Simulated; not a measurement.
We consider chalcopyrite ZnGeP₂, described by r²SCAN (PAW).

Run with plane-wave cutoff 560 eV, 10×10×10 k mesh, Fermi–Dirac smearing 0.01 eV, scalar-relativistic PAW data made under PBE.

Cell (measured lattice):

ZnGeP₂ is taken in the tetragonal space group I-42d (No. 122), the chalcopyrite structure, Pearson symbol tI16. Lattice parameters: a = b = 5.460 Å, c = 10.710 Å, α = β = γ = 90.00°. Zn on 4a has 4 P at 2.356 Å (tetrahedral). Ge on 4b is coordinated by 4 P at 2.342 Å (tetrahedral). P on 8d is surrounded by 2 Ge at 2.342 Å and 2 Zn at 2.356 Å (tetrahedral). (Neighbours: up to the widest gap in distance over summed covalent radii, below 1.35, at either atom; cation-cation and far metal-metal contacts left out.)
(The calculation used a cell of 8 atoms; values per cell refer to that cell.)

**Question.** Give the computed band gap and smallest direct gap on the k points sampled.

**Answer.** 
band gap: 1.39 eV (indirect)
smallest direct gap on the k points sampled: 1.57 eV

Measured, for comparison: band gap 2.05 eV (temperature not stated, not corrected to a static lattice, pseudodirect, our sources range from 1.80 to 2.20; as tabulated in Rashkeev et al. (1999), arXiv:cond-mat/9809378).

Note: cell and atoms aren't relaxed at this level (largest force component 0.14 eV/Å, pressure -0.3 GPa).

Spin–orbit coupling is not included.

Static lattice: no zero-point or thermal effects.

Computing time: about 7 core-minutes (a rough figure).
